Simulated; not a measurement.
# BSiF+ (doublet): correlated methods under varied settings

Aim: run BSiF+ (doublet) at one geometry under a spread of methods and options, and see what each costs and gives.

The runs use an electronic-structure code, Gaussian basis; the settings change from run to run.

32 further runs of the same task are left out: 2 for a known fault of the program, 12 that didn't finish, 18 set aside as unsound or not needed. Runs told in other sessions of the task aren't counted.

**1. What is computed**

The geometry is a PBE0/def2-TZVP stationary point (not a proven minimum) of the parent state, kept for this charge and spin.

3 atoms, charge 1, spin multiplicity 2.

Atoms are counted from 1 here; the program's logs count them from 0.

Bond lengths: F1–B2 1.280 Å, B2–Si3 1.896 Å. Angles: F1–B2–Si3 180.0°.

Geometry (Å):

```xyz
3
charge 1, multiplicity 2
F     0.0000    0.0000    1.4854
B     0.0000    0.0000    0.2051
Si    0.0000    0.0000   -1.6905
```

**2. HF (ROHF)/cc-pVDZ**

Contents of in.yaml:

```yaml
crystal:
  periodic: [false, false, false]
  atoms:
    - {symbol: F, position_ang: [0.000000, 0.000000, 1.485424]}
    - {symbol: B, position_ang: [0.000000, 0.000000, 0.205103]}
    - {symbol: Si, position_ang: [0.000000, 0.000000, -1.690526]}
basis:
  gaussian: {orbitals: cc-pVDZ}
total_charge: 1
magnetization: {spin_polarized: false, initial_magnetization: 1}
hamiltonian: {xc: hf}
output: {orbitals: {seedname: orbitals}}
```

Started as:

```
dft run in.yaml --threads 1 --pin off --events-out ev --progress --plain --max-ram 2393MiB
```

What it wrote:

```text
Functional definition: HF
  name "HF"
  cite "Fock, Z. Phys. 61, 126 (1930) doi:10.1007/BF01340294"
  parent pbe
  exchange = exact_x
  correlation = 0
445 factors; integrals over basis functions are off by at most 1.1e-3 eV
mean field evaluation 1: about -11224.3836 eV, gradient 5.5e1 eV
mean field evaluation 2: about -11224.4747 eV, gradient 5.5e1 eV
mean field evaluation 4: about -11230.7154 eV, gradient 3.8e0 eV
mean field evaluation 8: about -11230.8139 eV, gradient 3.0e-1 eV
mean field evaluation 16: about -11143.7009 eV, gradient 1.5e2 eV
mean field evaluation 32: about -11217.1193 eV, gradient 2.6e0 eV
mean field -11230.81445601 eV, -412.7248187390 hartree, gradient 3.0e-5 eV, S^2 0.750000; 0 other end points of the search recorded, 0 dependent functions left out
reference -11230.81445601 eV, -412.7248187390 hartree; 14, 13 occupied and 32, 33 virtual orbitals, 445 factors
Total energy: -11230.81445601 eV, -412.7248187390 hartree
```

Wall time 0.76 s (1 thread of Arm Neoverse N1, shared host).

**3. BCCD/cc-pVDZ**

Edit in.yaml of step 2 so:

```diff
@@ -10,3 +10,4 @@
 magnetization: {spin_polarized: false, initial_magnetization: 1}
-hamiltonian: {xc: hf}
-output: {orbitals: {seedname: orbitals}}
+hamiltonian: {xc: {name: PBE}}
+correlation: {method: bccd, electrons: valence, diis_vectors: 1}
+scf: {omitted_lower_state_checks: [cluster_reference]}
```

Launched as before.

What it wrote, shortened:

```text
Functional definition: PBE
  name "PBE"
  cite "Perdew, Burke & Ernzerhof, Phys. Rev. Lett. 77, 3865 (1996) doi:10.1103/PhysRevLett.77.3865"
  parent pbe
[...]
445 factors; integrals over basis functions are off by at most 1.1e-3 eV
[...]
mean field -11252.74156404 eV, -413.5306250962 hartree, gradient 1.4e-6 eV, S^2 0.750000; 3 other end points of the search recorded, 0 dependent functions left out
7 core orbitals not correlated: weight in the atoms' cores, before any rotation towards them, 1.000 or more for the frozen orbitals, at most 0.000 for the correlated occupied ones
reference -11230.07615317 eV, -412.6976866098 hartree; 7, 6 occupied and 32, 33 virtual orbitals, 445 factors
second order -8.87161853 eV of doubles, -0.56227132 eV of singles
cycle   1  -9.03236762 eV  change    3.7e-1 eV  update   1.3e-1
[...]
cycle  19  -9.57830905 eV  change    1.3e-5 eV  update   9.8e-6
Total energy: -11239.65446221 eV, -413.0496829749 hartree
Checks for a lower state left out: cluster_reference
```

Run time: 6 s. Hardware: 1 thread of Arm Neoverse N1, shared host.

From the report: correlation -9.5783 eV; largest double amplitude 0.09.

**4. BCCD on ROHF/STO-3G**

Contents of in.yaml:

```yaml
crystal:
  periodic: [false, false, false]
  atoms:
    - {symbol: F, position_ang: [0.000000, 0.000000, 1.485424]}
    - {symbol: B, position_ang: [0.000000, 0.000000, 0.205103]}
    - {symbol: Si, position_ang: [0.000000, 0.000000, -1.690526]}
basis:
  gaussian: {orbitals: STO-3G}
total_charge: 1
magnetization: {spin_polarized: false, initial_magnetization: 1}
correlation: {method: bccd, electrons: all}
accuracy: high
```

Launched as before.

What it wrote, shortened:

```text
Functional definition: HF
  name "HF"
  cite "Fock, Z. Phys. 61, 126 (1930) doi:10.1007/BF01340294"
  parent pbe
[...]
320 factors; integrals over basis functions are off by at most 3.2e-8 eV
[...]
mean field -11096.00479814 eV, -407.7706551895 hartree, gradient 1.0e-8 eV, S^2 0.750000; 2 other end points of the search recorded, 0 dependent functions left out
reference -11096.00479814 eV, -407.7706551895 hartree; 14, 13 occupied and 5, 6 virtual orbitals, 320 factors
second order -2.64604197 eV of doubles, -0.00449301 eV of singles
cycle   1  -2.74328734 eV  change   -9.3e-2 eV  update   1.2e-1
[...]
cycle  26  -3.17094644 eV  change    1.3e-9 eV  update  7.6e-10
Total energy: -11099.17574458 eV, -407.8871853217 hartree
```

It took 1.9 s on 1 thread of Arm Neoverse N1, shared host.

From the report: correlation -3.1709 eV; largest double amplitude 0.10.

**5. CISD/cc-pVDZ**

Edit in.yaml of step 4 so:

```diff
@@ -7,6 +7,8 @@
 basis:
-  gaussian: {orbitals: STO-3G}
+  gaussian: {orbitals: cc-pVDZ}
 total_charge: 1
 magnetization: {spin_polarized: false, initial_magnetization: 1}
-correlation: {method: bccd, electrons: all}
-accuracy: high
+hamiltonian: {pseudopotentials: {relativity: scalar}}
+correlation: {active_space: {ras: {orbitals: [6, 1, 32], electrons: 13, max_holes: 2, max_particles: 2}, fixed_orbitals: true}}
+scf: {lower_state_search: off}
+output: {forces: true}
```

Launched as before.

What it wrote, shortened:

```text
Functional definition: HF
  name "HF"
  cite "Fock, Z. Phys. 61, 126 (1930) doi:10.1007/BF01340294"
  parent pbe
[...]
445 factors; integrals over basis functions are off by at most 1.1e-3 eV
[...]
mean field -11247.97264125 eV, -413.3553704161 hartree, gradient 2.4e-6 eV, S^2 0.750000; 0 other end points of the search recorded, 0 dependent functions left out
reference -11247.97264125 eV, -413.3553704161 hartree; 14, 13 occupied and 32, 33 virtual orbitals, 445 factors
state -11256.13557893 eV, -413.6553528429 hartree
[...]
Total energy: -11256.13557893 eV, -413.6553528429 hartree
Relativity: scalar
Atom 0 at     0.000000     0.000000     1.485424 Å, force     0.000000    -0.000000    -1.715419 eV/Å
Atom 1 at     0.000000     0.000000     0.205103 Å, force    -0.000000     0.000000     4.785874 eV/Å
Atom 2 at     0.000000     0.000000    -1.690526 Å, force     0.000000    -0.000000    -3.070455 eV/Å
Dipole moment:     0.000000     0.000000    -0.398317 e Å
Checks for a lower state left out: starts, cluster_reference, orbital_swaps, neighbouring_geometries, increment
```

Wall time 11 s (1 thread of Arm Neoverse N1, shared host).

From the report: 25,939 determinants.

**6. CASSCF(7,5)/cc-pVDZ**

Contents of in.yaml:

```yaml
crystal:
  periodic: [false, false, false]
  atoms:
    - {symbol: F, position_ang: [0.000000, 0.000000, 1.485424]}
    - {symbol: B, position_ang: [0.000000, 0.000000, 0.205103]}
    - {symbol: Si, position_ang: [0.000000, 0.000000, -1.690526]}
basis:
  gaussian: {orbitals: cc-pVDZ}
total_charge: 1
magnetization: {spin_polarized: false, initial_magnetization: 1}
correlation: {active_space: {window: {electrons: 7, orbitals: 5}}}
accuracy: high
output: {forces: true}
```

Launched as before.

What it wrote, shortened:

```text
Functional definition: HF
  name "HF"
  cite "Fock, Z. Phys. 61, 126 (1930) doi:10.1007/BF01340294"
  parent pbe
[...]
882 factors; integrals over basis functions are off by at most 3.4e-9 eV
[...]
mean field -11230.81450370 eV, -412.7248204914 hartree, gradient 9.8e-9 eV, S^2 0.750000; 3 other end points of the search recorded, 0 dependent functions left out
reference -11230.81450370 eV, -412.7248204914 hartree; 14, 13 occupied and 32, 33 virtual orbitals, 882 factors
state -11231.35490864 eV, -412.7446800067 hartree
[...]
Total energy: -11231.35490864 eV, -412.7446800067 hartree
Atom 0 at     0.000000     0.000000     1.485424 Å, force    -0.000000     0.000000    -2.411828 eV/Å
Atom 1 at     0.000000     0.000000     0.205103 Å, force     0.000000    -0.000000     5.199244 eV/Å
Atom 2 at     0.000000     0.000000    -1.690526 Å, force    -0.000000     0.000000    -2.787415 eV/Å
Dipole moment:     0.000000    -0.000000    -0.469428 e Å
```

It took 20 s on 1 thread of Arm Neoverse N1, shared host.

From the report: 50 determinants; active occupations 2.00, 2.00, 1.92, 1.00, 0.08.

**7. CCSDT(Q)/B on UHF/6-31G**

Contents of in.yaml:

```yaml
crystal:
  periodic: [false, false, false]
  atoms:
    - {symbol: F, position_ang: [0.000000, 0.000000, 1.485424]}
    - {symbol: B, position_ang: [0.000000, 0.000000, 0.205103]}
    - {symbol: Si, position_ang: [0.000000, 0.000000, -1.690526]}
basis:
  gaussian: {orbitals: 6-31G, fitting: {mean_field: def2-universal-jkfit}}
total_charge: 1
magnetization: {spin_polarized: true, initial_magnetization: 1}
correlation: {method: ccsdt_q_b, electrons: valence, diis_vectors: 12}
scf: {lower_state_search: full}
```

Launched as before.

What it wrote, shortened:

```text
Functional definition: HF
  name "HF"
  cite "Fock, Z. Phys. 61, 126 (1930) doi:10.1007/BF01340294"
  parent pbe
[...]
280 factors; integrals over basis functions are off by at most 2.7e-3 eV
[...]
mean field -11228.42501868 eV, -412.6370085366 hartree, gradient 2.6e-6 eV, S^2 0.983230; 17 other end points of the search recorded, 0 dependent functions left out
determinant -11228.42501868 eV, -412.6370085366 hartree, with singles and doubles -11234.16543165 eV, -412.8479648222 hartree
determinant -11226.69676506 eV, -412.5734963875 hartree, with singles and doubles -11232.69092337 eV, -412.7937776423 hartree
determinant -11226.24972935 eV, -412.5570681283 hartree, with singles and doubles -11232.76876246 eV, -412.7966381761 hartree
determinant -11225.96032591 eV, -412.5464327481 hartree, with singles and doubles -11231.73958211 eV, -412.7588164961 hartree
determinant -11228.39628155 eV, -412.6359524666 hartree, with singles and doubles -11234.21835275 eV, -412.8499096369 hartree
7 core orbitals not correlated: weight in the atoms' cores, before any rotation towards them, 1.000 or more for the frozen orbitals, at most 0.000 for the correlated occupied ones
reference -11228.42501868 eV, -412.6370085366 hartree; 7, 6 occupied and 17, 18 virtual orbitals, 280 factors
second order -5.26316623 eV of doubles, -0.00000000 eV of singles
cycle   1  -5.26585049 eV  change   -2.7e-3 eV  update   1.2e-1
[...]
cycle  25  -5.98209389 eV  change    1.2e-6 eV  update   1.1e-6
perturbative correction -0.00793514 eV, -0.0002916109 hartree
Total energy: -11234.41504771 eV, -412.8571380431 hartree
```

It took 20 s on 1 thread of Arm Neoverse N1, shared host.

From the report: ⟨S²⟩ of the determinant 0.983 (pure doublet: 0.75); correlation -5.9900 eV; T1 0.062; largest double amplitude 0.13.

**8. All runs side by side**

Where basis and cores are those of an earlier UCCSDT(Q)/cc-pVDZ run (-11240.0936 eV), and the records show the same count of frozen orbitals and kind of state, the miss against it is given; a blank cell means that this couldn't be shown.

```
                         level  correlated  functions  energy (eV)  from UCCSDT(Q) (meV)    time
             HF (ROHF)/cc-pVDZ                     46  -11230.8145                9279.2  0.76 s
BCCD/cc-pVDZ (on PBE orbitals)     valence         46  -11239.6545                 439.2     6 s
           BCCD on ROHF/STO-3G         all         19  -11099.1757                         1.9 s
 CISD/cc-pVDZ (relativity set)     valence         46  -11256.1356                          11 s
           CASSCF(7,5)/cc-pVDZ                     46  -11231.3549                8738.7    20 s
       CCSDT(Q)/B on UHF/6-31G     valence         31  -11234.4150                          20 s
```

**9. Results**

```
quantity                      value
    runs                          6
quickest  HF (ROHF)/cc-pVDZ, 0.76 s
 slowest  CASSCF(7,5)/cc-pVDZ, 20 s
```

What this shows: Total energies in different bases, with other cores or another treatment of relativity can't be set against each other. CASSCF(7,5)/cc-pVDZ took 26 times as long as HF (ROHF)/cc-pVDZ; the jobs differ in more than the method. Hartree-Fock, CASSCF and CASCI lack dynamic correlation by design. Cores frozen from Kohn-Sham orbitals shift the total energy.
